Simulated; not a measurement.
For fcc Ag, PBE-D3(BJ) (plane waves, PAW) gives:

```
Property                              Result
------------------------------  ------------
equilibrium lattice constant a       4.073 Å
bulk modulus B0                      111 GPa
cohesive energy                 3.11 eV/atom
```

Problem. What does r²SCAN+rVV10 (plane waves, PAW) give for the same quantities?

Solution. 
- lattice constant a: 4.076 Å (increases by 0.1 %)
- bulk modulus: 113 GPa (is nearly the same)
- cohesive energy: 3.17 eV/atom (rises by 0.06 eV/atom)

For comparison: lattice constant a 4.062 Å (measured, static lattice: zero-point anharmonic expansion removed, our sources range from 4.056 to 4.063; as tabulated in Mejia-Rodriguez and Trickey (2018), arXiv:1807.09216); bulk modulus 110 GPa (measured, corrected for temperature and zero-point phonon effects, our sources range from 104 to 111; as tabulated in Levämäki et al. (2014), arXiv:1402.3671); cohesive energy 2.97 ± 0.008 eV/atom (measured, from 0 K enthalpies of formation; zero-point vibration energy (9/8 kB θD) added; as tabulated in Csonka et al. (2009), arXiv:0903.4037).

Changes are worked out from the printed values.

Unless a cell is named, each level is at its own relaxed cell (PBE-D3(BJ) 16.89, r²SCAN+rVV10 16.93 Å³/atom).

The program's density-functional and Hartree–Fock values are scalar-relativistic unless marked +SOC, with PAW data made under PBE.
